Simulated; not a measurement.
# BNH (quartet): B3LYP, r2SCAN0, wB97M-V over a scan of the scale of all distances, cc-pVDZ, part 2 of 3

Gaussian basis; cc-pVDZ, all electrons in the functionals. The steps go on from the part before.

## (16) r2SCAN0, 1.970

The input, in.yaml:

```yaml
crystal:
  periodic: [false, false, false]
  atoms:
    - {symbol: B, position_ang: [0.000000, 0.157111, 1.701637]}
    - {symbol: N, position_ang: [0.000000, -0.231706, -1.158216]}
    - {symbol: H, position_ang: [0.000000, 1.534718, -2.156497]}
basis:
  gaussian: {orbitals: cc-pVDZ}
magnetization: {spin_polarized: true, initial_magnetization: 3}
hamiltonian: {xc: {name: r2SCAN0}}
```

On the command line:

```bash
dft run in.yaml --threads 1 --pin off --events-out ev --progress --plain --max-ram 2393MiB
```

Log, shortened:

```text
Functional definition: r2SCAN0
  name "r2SCAN0"
  cite "Bursch, Neugebauer, Ehlert & Grimme, J. Chem. Phys. 156, 134105 (2022) doi:10.1063/5.0086040"
  cite "Furness, Kaplan, Ning, Perdew & Sun, J. Phys. Chem. Lett. 11, 8208 (2020) doi:10.1021/acs.jpclett.0c02405"
  cite "Furness, Kaplan, Ning, Perdew & Sun, J. Phys. Chem. Lett. 11, 9248 (2020) doi:10.1021/acs.jpclett.0c03077"
  parent r2scan
[...]
313 factors; integrals over basis functions are off by at most 8.6e-4 eV
[...]
mean field -2169.36458514 eV, -79.7226780558 hartree, gradient 9.1e-6 eV, S^2 4.481066; 8 other end points of the search recorded, 0 dependent functions left out
reference -2169.36459342 eV, -79.7226783600 hartree; 8, 5 occupied and 25, 28 virtual orbitals, 313 factors
Total energy: -2169.36459342 eV, -79.7226783600 hartree
```

Run time: 9 s. Hardware: 1 thread of Arm Neoverse V1, shared host.

From the report: ⟨S²⟩ of the determinant 4.481 (pure quartet: 3.75). The determinant is far from a pure spin state, so its energy mixes those of several spin states (harmless only where they are near-degenerate, as at dissociation).

From 1.000: +5.081 eV.

## (17) r2SCAN0, 2.421

The input, in.yaml:

```yaml
crystal:
  periodic: [false, false, false]
  atoms:
    - {symbol: B, position_ang: [0.000000, 0.193079, 2.091200]}
    - {symbol: N, position_ang: [0.000000, -0.284751, -1.423371]}
    - {symbol: H, position_ang: [0.000000, 1.886068, -2.650193]}
basis:
  gaussian: {orbitals: cc-pVDZ}
magnetization: {spin_polarized: true, initial_magnetization: 3}
hamiltonian: {xc: {name: r2SCAN0}}
```

The command is unchanged.

Log, shortened:

```text
Functional definition: r2SCAN0
  name "r2SCAN0"
  cite "Bursch, Neugebauer, Ehlert & Grimme, J. Chem. Phys. 156, 134105 (2022) doi:10.1063/5.0086040"
  cite "Furness, Kaplan, Ning, Perdew & Sun, J. Phys. Chem. Lett. 11, 8208 (2020) doi:10.1021/acs.jpclett.0c02405"
  cite "Furness, Kaplan, Ning, Perdew & Sun, J. Phys. Chem. Lett. 11, 9248 (2020) doi:10.1021/acs.jpclett.0c03077"
  parent r2scan
[...]
314 factors; integrals over basis functions are off by at most 6.4e-4 eV
[...]
mean field -2169.03061043 eV, -79.7104047115 hartree, gradient 3.4e-6 eV, S^2 4.685042; 10 other end points of the search recorded, 0 dependent functions left out
reference -2169.03061942 eV, -79.7104050420 hartree; 8, 5 occupied and 25, 28 virtual orbitals, 314 factors
Total energy: -2169.03061942 eV, -79.7104050420 hartree
```

It took 14 s on 1 thread of Arm Neoverse V1, shared host.

From the report: ⟨S²⟩ of the determinant 4.685 (pure quartet: 3.75). The determinant is far from a pure spin state, so its energy mixes those of several spin states (harmless only where they are near-degenerate, as at dissociation).

From 1.000: +5.415 eV.

## (18) wB97M-V, 0.885

The input, in.yaml:

```yaml
crystal:
  periodic: [false, false, false]
  atoms:
    - {symbol: B, position_ang: [0.000000, 0.070580, 0.764441]}
    - {symbol: N, position_ang: [0.000000, -0.104091, -0.520315]}
    - {symbol: H, position_ang: [0.000000, 0.689455, -0.968782]}
basis:
  gaussian: {orbitals: cc-pVDZ}
magnetization: {spin_polarized: true, initial_magnetization: 3}
hamiltonian: {xc: {name: wB97M-V}}
output: {forces: true, orbitals: {seedname: orbitals}}
```

Launched as before.

Log:

```text
Functional definition: wB97M-V
  name "wB97M-V"
  cite "Mardirossian & Head-Gordon, J. Chem. Phys. 144, 214110 (2016) doi:10.1063/1.4952647"
  cite "Becke, J. Chem. Phys. 107, 8554 (1997) doi:10.1063/1.475007"
  cite "Vydrov & Van Voorhis, J. Chem. Phys. 133, 244103 (2010) doi:10.1063/1.3521275"
  # Of w^i u^j: cxij and so on, Table III.
  parameter omega = 0.3/bohr
  parameter cx = 0.15
  parameter cx01 = 1.007
  parameter cx10 = 0.259
  parameter css00 = 0.443
  parameter css04 = -1.437
  parameter css10 = -4.535
  parameter css20 = -3.390
  parameter css43 = 4.278
  parameter cos00 = 1.000
  parameter cos10 = 1.358
  parameter cos20 = 2.924
  parameter cos21 = -8.812
  parameter cos60 = -1.390
  parameter cos61 = 9.142
  parameter b = 6.0
  parameter c = 0.01
  gx(w, u) = 1 - cx + cx01*u + cx10*w
  gss(w, u) = css00 + css04*u^4 + css10*w + css20*w^2 + css43*w^4*u^3
  gos(w, u) = cos00 + cos10*w + (cos20 + cos21*u)*w^2 + (cos60 + cos61*u)*w^6
  exchange = spin_sum(e_x_unif_sr(omega)*gx(b97_w, b97_u_x)) + cx*exact_x_sr(omega) + exact_x_lr(omega)
  correlation = spin_sum(e_c_pw_mod_same_spin*gss(b97_w, b97_u_same))
      + integral(e_c_pw_mod_opposite_spin*gos(b97_w_opposite, b97_u_opposite)) + vv10(b, c)
311 factors; integrals over basis functions are off by at most 1.2e-3 eV
96 factors; integrals over basis functions are off by at most 5.5e-6 eV
mean field evaluation 1: about -2172.1977 eV, gradient 1.6e1 eV
mean field evaluation 2: about -2172.9458 eV, gradient 1.2e1 eV
mean field evaluation 4: about -2173.5652 eV, gradient 5.8e-1 eV
mean field evaluation 8: about -2173.5759 eV, gradient 1.6e-2 eV
mean field evaluation 16: about -2173.5759 eV, gradient 6.8e-5 eV
mean field -2173.57592110 eV, -79.8774417976 hartree, gradient 3.1e-6 eV, S^2 3.751669; 2 other end points of the search recorded, 0 dependent functions left out
the calculation of the forces begins
reference -2173.57594716 eV, -79.8774427553 hartree; 8, 5 occupied and 25, 28 virtual orbitals, 311 factors
Total energy: -2173.57594716 eV, -79.8774427553 hartree
Atom 0 at     0.000000     0.070580     0.764441 Å, force     0.000000     0.810613     8.765613 eV/Å
Atom 1 at     0.000000    -0.104091    -0.520315 Å, force     0.000000    -7.095656    -4.596614 eV/Å
Atom 2 at     0.000000     0.689455    -0.968782 Å, force    -0.000000     6.285043    -4.168999 eV/Å
Dipole moment:     0.000000     0.242024    -0.214253 e Å
```

It took 5.5 s on 1 thread of Arm Neoverse V1, shared host.

From the report: ⟨S²⟩ of the determinant 3.752 (pure quartet: 3.75).

## (19) wB97M-V, 1.000

The input, in.yaml:

```yaml
crystal:
  periodic: [false, false, false]
  atoms:
    - {symbol: B, position_ang: [0.000000, 0.079752, 0.863775]}
    - {symbol: N, position_ang: [0.000000, -0.117617, -0.587927]}
    - {symbol: H, position_ang: [0.000000, 0.779045, -1.094669]}
basis:
  gaussian: {orbitals: cc-pVDZ}
magnetization: {spin_polarized: true, initial_magnetization: 3}
hamiltonian: {xc: {name: wB97M-V}}
output: {forces: true, orbitals: {seedname: orbitals}}
```

Same command.

Log:

```text
Functional definition: wB97M-V
  name "wB97M-V"
  cite "Mardirossian & Head-Gordon, J. Chem. Phys. 144, 214110 (2016) doi:10.1063/1.4952647"
  cite "Becke, J. Chem. Phys. 107, 8554 (1997) doi:10.1063/1.475007"
  cite "Vydrov & Van Voorhis, J. Chem. Phys. 133, 244103 (2010) doi:10.1063/1.3521275"
  # Of w^i u^j: cxij and so on, Table III.
  parameter omega = 0.3/bohr
  parameter cx = 0.15
  parameter cx01 = 1.007
  parameter cx10 = 0.259
  parameter css00 = 0.443
  parameter css04 = -1.437
  parameter css10 = -4.535
  parameter css20 = -3.390
  parameter css43 = 4.278
  parameter cos00 = 1.000
  parameter cos10 = 1.358
  parameter cos20 = 2.924
  parameter cos21 = -8.812
  parameter cos60 = -1.390
  parameter cos61 = 9.142
  parameter b = 6.0
  parameter c = 0.01
  gx(w, u) = 1 - cx + cx01*u + cx10*w
  gss(w, u) = css00 + css04*u^4 + css10*w + css20*w^2 + css43*w^4*u^3
  gos(w, u) = cos00 + cos10*w + (cos20 + cos21*u)*w^2 + (cos60 + cos61*u)*w^6
  exchange = spin_sum(e_x_unif_sr(omega)*gx(b97_w, b97_u_x)) + cx*exact_x_sr(omega) + exact_x_lr(omega)
  correlation = spin_sum(e_c_pw_mod_same_spin*gss(b97_w, b97_u_same))
      + integral(e_c_pw_mod_opposite_spin*gos(b97_w_opposite, b97_u_opposite)) + vv10(b, c)
313 factors; integrals over basis functions are off by at most 1.1e-3 eV
96 factors; integrals over basis functions are off by at most 5.4e-6 eV
mean field evaluation 1: about -2173.5926 eV, gradient 1.2e1 eV
mean field evaluation 2: about -2174.1014 eV, gradient 9.4e0 eV
mean field evaluation 4: about -2174.6046 eV, gradient 7.7e-1 eV
mean field evaluation 8: about -2174.6323 eV, gradient 3.5e-2 eV
mean field evaluation 16: about -2174.6324 eV, gradient 2.6e-5 eV
mean field -2174.63237210 eV, -79.9162656561 hartree, gradient 1.9e-6 eV, S^2 3.752174; 2 other end points of the search recorded, 0 dependent functions left out
the calculation of the forces begins
reference -2174.63239879 eV, -79.9162666369 hartree; 8, 5 occupied and 25, 28 virtual orbitals, 313 factors
Total energy: -2174.63239879 eV, -79.9162666369 hartree
Atom 0 at     0.000000     0.079752     0.863775 Å, force     0.000000     0.090073     0.156743 eV/Å
Atom 1 at     0.000000    -0.117617    -0.587927 Å, force     0.000000    -0.416576    -0.083550 eV/Å
Atom 2 at     0.000000     0.779045    -1.094669 Å, force    -0.000000     0.326503    -0.073193 eV/Å
Dipole moment:     0.000000     0.249121    -0.139909 e Å
```

It took 3.3 s on 1 thread of Arm Neoverse V1, shared host.

From the report: ⟨S²⟩ of the determinant 3.752 (pure quartet: 3.75).

## (20) wB97M-V, 1.126

The input, in.yaml:

```yaml
crystal:
  periodic: [false, false, false]
  atoms:
    - {symbol: B, position_ang: [0.000000, 0.089801, 0.972611]}
    - {symbol: N, position_ang: [0.000000, -0.132437, -0.662006]}
    - {symbol: H, position_ang: [0.000000, 0.877205, -1.232597]}
basis:
  gaussian: {orbitals: cc-pVDZ}
magnetization: {spin_polarized: true, initial_magnetization: 3}
hamiltonian: {xc: {name: wB97M-V}}
output: {orbitals: {seedname: orbitals}}
```

Same command.

Log:

```text
Functional definition: wB97M-V
  name "wB97M-V"
  cite "Mardirossian & Head-Gordon, J. Chem. Phys. 144, 214110 (2016) doi:10.1063/1.4952647"
  cite "Becke, J. Chem. Phys. 107, 8554 (1997) doi:10.1063/1.475007"
  cite "Vydrov & Van Voorhis, J. Chem. Phys. 133, 244103 (2010) doi:10.1063/1.3521275"
  # Of w^i u^j: cxij and so on, Table III.
  parameter omega = 0.3/bohr
  parameter cx = 0.15
  parameter cx01 = 1.007
  parameter cx10 = 0.259
  parameter css00 = 0.443
  parameter css04 = -1.437
  parameter css10 = -4.535
  parameter css20 = -3.390
  parameter css43 = 4.278
  parameter cos00 = 1.000
  parameter cos10 = 1.358
  parameter cos20 = 2.924
  parameter cos21 = -8.812
  parameter cos60 = -1.390
  parameter cos61 = 9.142
  parameter b = 6.0
  parameter c = 0.01
  gx(w, u) = 1 - cx + cx01*u + cx10*w
  gss(w, u) = css00 + css04*u^4 + css10*w + css20*w^2 + css43*w^4*u^3
  gos(w, u) = cos00 + cos10*w + (cos20 + cos21*u)*w^2 + (cos60 + cos61*u)*w^6
  exchange = spin_sum(e_x_unif_sr(omega)*gx(b97_w, b97_u_x)) + cx*exact_x_sr(omega) + exact_x_lr(omega)
  correlation = spin_sum(e_c_pw_mod_same_spin*gss(b97_w, b97_u_same))
      + integral(e_c_pw_mod_opposite_spin*gos(b97_w_opposite, b97_u_opposite)) + vv10(b, c)
315 factors; integrals over basis functions are off by at most 7.2e-4 eV
96 factors; integrals over basis functions are off by at most 6.2e-6 eV
mean field evaluation 1: about -2173.2979 eV, gradient 9.5e0 eV
mean field evaluation 2: about -2173.6571 eV, gradient 7.4e0 eV
mean field evaluation 4: about -2174.0359 eV, gradient 9.0e-1 eV
mean field evaluation 8: about -2174.0860 eV, gradient 7.4e-2 eV
mean field evaluation 16: about -2174.0863 eV, gradient 1.4e-4 eV
mean field -2174.08629123 eV, -79.8961975540 hartree, gradient 6.3e-6 eV, S^2 3.754795; 2 other end points of the search recorded, 0 dependent functions left out
reference -2174.08631876 eV, -79.8961985658 hartree; 8, 5 occupied and 25, 28 virtual orbitals, 315 factors
Total energy: -2174.08631876 eV, -79.8961985658 hartree
```

Wall time 2.8 s (1 thread of Arm Neoverse V1, shared host).

From the report: ⟨S²⟩ of the determinant 3.755 (pure quartet: 3.75).

From 1.000: +0.546 eV.

## (21) wB97M-V, 1.285

The input, in.yaml:

```yaml
crystal:
  periodic: [false, false, false]
  atoms:
    - {symbol: B, position_ang: [0.000000, 0.102481, 1.109951]}
    - {symbol: N, position_ang: [0.000000, -0.151138, -0.755486]}
    - {symbol: H, position_ang: [0.000000, 1.001073, -1.406649]}
basis:
  gaussian: {orbitals: cc-pVDZ}
magnetization: {spin_polarized: true, initial_magnetization: 3}
hamiltonian: {xc: {name: wB97M-V}}
output: {forces: true, orbitals: {seedname: orbitals}}
```

Same command.

Log:

```text
Functional definition: wB97M-V
  name "wB97M-V"
  cite "Mardirossian & Head-Gordon, J. Chem. Phys. 144, 214110 (2016) doi:10.1063/1.4952647"
  cite "Becke, J. Chem. Phys. 107, 8554 (1997) doi:10.1063/1.475007"
  cite "Vydrov & Van Voorhis, J. Chem. Phys. 133, 244103 (2010) doi:10.1063/1.3521275"
  # Of w^i u^j: cxij and so on, Table III.
  parameter omega = 0.3/bohr
  parameter cx = 0.15
  parameter cx01 = 1.007
  parameter cx10 = 0.259
  parameter css00 = 0.443
  parameter css04 = -1.437
  parameter css10 = -4.535
  parameter css20 = -3.390
  parameter css43 = 4.278
  parameter cos00 = 1.000
  parameter cos10 = 1.358
  parameter cos20 = 2.924
  parameter cos21 = -8.812
  parameter cos60 = -1.390
  parameter cos61 = 9.142
  parameter b = 6.0
  parameter c = 0.01
  gx(w, u) = 1 - cx + cx01*u + cx10*w
  gss(w, u) = css00 + css04*u^4 + css10*w + css20*w^2 + css43*w^4*u^3
  gos(w, u) = cos00 + cos10*w + (cos20 + cos21*u)*w^2 + (cos60 + cos61*u)*w^6
  exchange = spin_sum(e_x_unif_sr(omega)*gx(b97_w, b97_u_x)) + cx*exact_x_sr(omega) + exact_x_lr(omega)
  correlation = spin_sum(e_c_pw_mod_same_spin*gss(b97_w, b97_u_same))
      + integral(e_c_pw_mod_opposite_spin*gos(b97_w_opposite, b97_u_opposite)) + vv10(b, c)
315 factors; integrals over basis functions are off by at most 1.2e-3 eV
96 factors; integrals over basis functions are off by at most 6.4e-6 eV
mean field evaluation 1: about -2171.9053 eV, gradient 8.0e0 eV
mean field evaluation 2: about -2172.1921 eV, gradient 7.8e0 eV
mean field evaluation 4: about -2172.6494 eV, gradient 9.0e-1 eV
mean field evaluation 8: about -2172.7127 eV, gradient 1.1e-1 eV
mean field evaluation 16: about -2172.7136 eV, gradient 1.0e-3 eV
mean field -2172.71356776 eV, -79.8457508971 hartree, gradient 5.8e-6 eV, S^2 3.770060; 1 other end points of the search recorded, 0 dependent functions left out
the calculation of the forces begins
reference -2172.71359615 eV, -79.8457519402 hartree; 8, 5 occupied and 25, 28 virtual orbitals, 315 factors
Total energy: -2172.71359615 eV, -79.8457519402 hartree
Atom 0 at     0.000000     0.102481     1.109951 Å, force     0.000000    -0.036652    -2.575326 eV/Å
Atom 1 at     0.000000    -0.151138    -0.755486 Å, force     0.000000     3.879451    -0.103929 eV/Å
Atom 2 at     0.000000     1.001073    -1.406649 Å, force    -0.000000    -3.842799     2.679255 eV/Å
Dipole moment:    -0.000000     0.197531    -0.165090 e Å
```

Wall time 3.4 s (1 thread of Arm Neoverse V1, shared host).

From the report: ⟨S²⟩ of the determinant 3.770 (pure quartet: 3.75).

From 1.000: +1.919 eV.

## (22) wB97M-V, 1.476

The input, in.yaml:

```yaml
crystal:
  periodic: [false, false, false]
  atoms:
    - {symbol: B, position_ang: [0.000000, 0.117714, 1.274932]}
    - {symbol: N, position_ang: [0.000000, -0.173603, -0.867780]}
    - {symbol: H, position_ang: [0.000000, 1.149870, -1.615731]}
basis:
  gaussian: {orbitals: cc-pVDZ}
magnetization: {spin_polarized: true, initial_magnetization: 3}
hamiltonian: {xc: {name: wB97M-V}}
output: {orbitals: {seedname: orbitals}}
```

Same command.

Log:

```text
Functional definition: wB97M-V
  name "wB97M-V"
  cite "Mardirossian & Head-Gordon, J. Chem. Phys. 144, 214110 (2016) doi:10.1063/1.4952647"
  cite "Becke, J. Chem. Phys. 107, 8554 (1997) doi:10.1063/1.475007"
  cite "Vydrov & Van Voorhis, J. Chem. Phys. 133, 244103 (2010) doi:10.1063/1.3521275"
  # Of w^i u^j: cxij and so on, Table III.
  parameter omega = 0.3/bohr
  parameter cx = 0.15
  parameter cx01 = 1.007
  parameter cx10 = 0.259
  parameter css00 = 0.443
  parameter css04 = -1.437
  parameter css10 = -4.535
  parameter css20 = -3.390
  parameter css43 = 4.278
  parameter cos00 = 1.000
  parameter cos10 = 1.358
  parameter cos20 = 2.924
  parameter cos21 = -8.812
  parameter cos60 = -1.390
  parameter cos61 = 9.142
  parameter b = 6.0
  parameter c = 0.01
  gx(w, u) = 1 - cx + cx01*u + cx10*w
  gss(w, u) = css00 + css04*u^4 + css10*w + css20*w^2 + css43*w^4*u^3
  gos(w, u) = cos00 + cos10*w + (cos20 + cos21*u)*w^2 + (cos60 + cos61*u)*w^6
  exchange = spin_sum(e_x_unif_sr(omega)*gx(b97_w, b97_u_x)) + cx*exact_x_sr(omega) + exact_x_lr(omega)
  correlation = spin_sum(e_c_pw_mod_same_spin*gss(b97_w, b97_u_same))
      + integral(e_c_pw_mod_opposite_spin*gos(b97_w_opposite, b97_u_opposite)) + vv10(b, c)
316 factors; integrals over basis functions are off by at most 8.7e-4 eV
96 factors; integrals over basis functions are off by at most 8.5e-6 eV
mean field evaluation 1: about -2167.2195 eV, gradient 1.6e1 eV
mean field evaluation 2: about -2163.3655 eV, gradient 3.4e1 eV
mean field evaluation 4: about -2170.7928 eV, gradient 2.8e0 eV
mean field evaluation 8: about -2171.3025 eV, gradient 3.6e-1 eV
mean field evaluation 16: about -2171.3186 eV, gradient 1.1e-2 eV
mean field evaluation 32: about -2171.2992 eV, gradient 1.7e-1 eV
mean field -2171.31860419 eV, -79.7944869313 hartree, gradient 9.9e-6 eV, S^2 3.807241; 3 other end points of the search recorded, 0 dependent functions left out
reference -2171.31863381 eV, -79.7944880198 hartree; 8, 5 occupied and 25, 28 virtual orbitals, 316 factors
Total energy: -2171.31863381 eV, -79.7944880198 hartree
```

Wall time 3.9 s (1 thread of Arm Neoverse V1, shared host).

From the report: ⟨S²⟩ of the determinant 3.807 (pure quartet: 3.75).

From 1.000: +3.314 eV.

## (23) wB97M-V, 1.749

The input, in.yaml:

```yaml
crystal:
  periodic: [false, false, false]
  atoms:
    - {symbol: B, position_ang: [0.000000, 0.139486, 1.510743]}
    - {symbol: N, position_ang: [0.000000, -0.205712, -1.028284]}
    - {symbol: H, position_ang: [0.000000, 1.362549, -1.914576]}
basis:
  gaussian: {orbitals: cc-pVDZ}
magnetization: {spin_polarized: true, initial_magnetization: 3}
hamiltonian: {xc: {name: wB97M-V}}
output: {forces: true, orbitals: {seedname: orbitals}}
```

Same command.

Log:

```text
Functional definition: wB97M-V
  name "wB97M-V"
  cite "Mardirossian & Head-Gordon, J. Chem. Phys. 144, 214110 (2016) doi:10.1063/1.4952647"
  cite "Becke, J. Chem. Phys. 107, 8554 (1997) doi:10.1063/1.475007"
  cite "Vydrov & Van Voorhis, J. Chem. Phys. 133, 244103 (2010) doi:10.1063/1.3521275"
  # Of w^i u^j: cxij and so on, Table III.
  parameter omega = 0.3/bohr
  parameter cx = 0.15
  parameter cx01 = 1.007
  parameter cx10 = 0.259
  parameter css00 = 0.443
  parameter css04 = -1.437
  parameter css10 = -4.535
  parameter css20 = -3.390
  parameter css43 = 4.278
  parameter cos00 = 1.000
  parameter cos10 = 1.358
  parameter cos20 = 2.924
  parameter cos21 = -8.812
  parameter cos60 = -1.390
  parameter cos61 = 9.142
  parameter b = 6.0
  parameter c = 0.01
  gx(w, u) = 1 - cx + cx01*u + cx10*w
  gss(w, u) = css00 + css04*u^4 + css10*w + css20*w^2 + css43*w^4*u^3
  gos(w, u) = cos00 + cos10*w + (cos20 + cos21*u)*w^2 + (cos60 + cos61*u)*w^6
  exchange = spin_sum(e_x_unif_sr(omega)*gx(b97_w, b97_u_x)) + cx*exact_x_sr(omega) + exact_x_lr(omega)
  correlation = spin_sum(e_c_pw_mod_same_spin*gss(b97_w, b97_u_same))
      + integral(e_c_pw_mod_opposite_spin*gos(b97_w_opposite, b97_u_opposite)) + vv10(b, c)
313 factors; integrals over basis functions are off by at most 1.7e-3 eV
96 factors; integrals over basis functions are off by at most 2.4e-5 eV
mean field evaluation 1: about -2165.3746 eV, gradient 1.6e1 eV
mean field evaluation 2: about -2138.4024 eV, gradient 6.3e1 eV
mean field evaluation 4: about -2169.0013 eV, gradient 4.2e0 eV
mean field evaluation 8: about -2169.6980 eV, gradient 1.5e0 eV
mean field evaluation 16: about -2170.0882 eV, gradient 1.9e-1 eV
mean field evaluation 32: about -2166.4516 eV, gradient 6.0e0 eV
mean field -2170.08968700 eV, -79.7493250577 hartree, gradient 1.0e-5 eV, S^2 4.132898; 3 other end points of the search recorded, 0 dependent functions left out
the calculation of the forces begins
reference -2170.08971760 eV, -79.7493261820 hartree; 8, 5 occupied and 25, 28 virtual orbitals, 313 factors
Total energy: -2170.08971760 eV, -79.7493261820 hartree
Atom 0 at     0.000000     0.139486     1.510743 Å, force    -0.000000    -0.003366    -0.122183 eV/Å
Atom 1 at     0.000000    -0.205712    -1.028284 Å, force    -0.000000     2.347625    -1.224108 eV/Å
Atom 2 at     0.000000     1.362549    -1.914576 Å, force    -0.000000    -2.344259     1.346291 eV/Å
Dipole moment:    -0.000000     0.101828    -0.172417 e Å
```

It took 6 s on 1 thread of Arm Neoverse V1, shared host.

From the report: ⟨S²⟩ of the determinant 4.133 (pure quartet: 3.75).

From 1.000: +4.543 eV.

(Continued in part 3 of 3.)
